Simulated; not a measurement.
Computed properties of Te2Pt

Te2Pt:
```
Te2Pt
1.0
    4.01998     0.00000     0.00000
   -2.00999     3.48141     0.00000
    0.00000     0.00000     5.09066
Te Pt
2 1
Direct
  0.33333   0.66667   0.26328
  0.66667   0.33333   0.73672
  0.00000   0.00000   0.00000
```

Space group P-3m1 (No. 164); conventional cell a = b = 4.020 Å, c = 5.091 Å, α = β = 90.00°, γ = 120.00°.

Method: the unnamed program at the LDA level (PAW). Structure relaxed to zero pressure with the same functional. Other levels are named where they apply.

### Cell and energy

Volume per atom: 23.75 Å³
Density: 10.49 g/cm³
Formation energy from the elements (no fitted shifts): -0.42 eV/atom

### Electronic structure

Electronic character: metallic (no gap)
Density of states at the Fermi level: 0.43 states/eV per atom (mean over ±0.08 eV)

### Mechanics

Bulk modulus (Birch–Murnaghan fit): 627 kbar
Pressure derivative B′: 9.6
Elastic constants (relaxed ions, GPa): C11 = 173, C12 = 58.9, C13 = 46.0, C14 = -20.5, C33 = 76.4, C44 = 44.3
Mechanical stability: stable (all eigenvalues of C positive)
Hill bulk and shear moduli: 73.9 and 42.6 GPa
Young's modulus: 107 GPa
Poisson's ratio: 0.26
Debye temperature from the elastic constants: 232 K

### Phonons

- Highest zone-centre frequency = 5.19 THz
- Zone-centre stability = no imaginary mode at Γ

Measured values beside these (the calculation is for a static lattice, so differences also hold thermal and zero-point effects unless the basis says static lattice):

| quantity | measured | LDA | basis and source |
|---|---|---|---|
| a (Å) | 4.026 | 4.020 | temperature not stated; as given in arXiv:2312.15371 |
| c (Å) | 5.221 | 5.091 | temperature not stated; as given in arXiv:2312.15371 |

The LDA relaxation kept the symmetry of its start. No spin polarisation was allowed. A crystal of weakly bound layers computed without a dispersion correction: the cell and the soft elastic constants depend strongly on that. As this level gives no gap, shear constants depend on the k-mesh and smearing (Fermi–Dirac, 0.1 eV here). As this level gives no gap, phonon frequencies hold no LO–TO term and depend on the k-mesh and smearing (Fermi–Dirac, 0.1 eV here). The references are the lowest solids computed at this level, not always the standard phases. Scalar-relativistic: spin–orbit coupling is off unless named, which matters more the heavier the elements.

Potentials: the later of the program's two PAW sets.
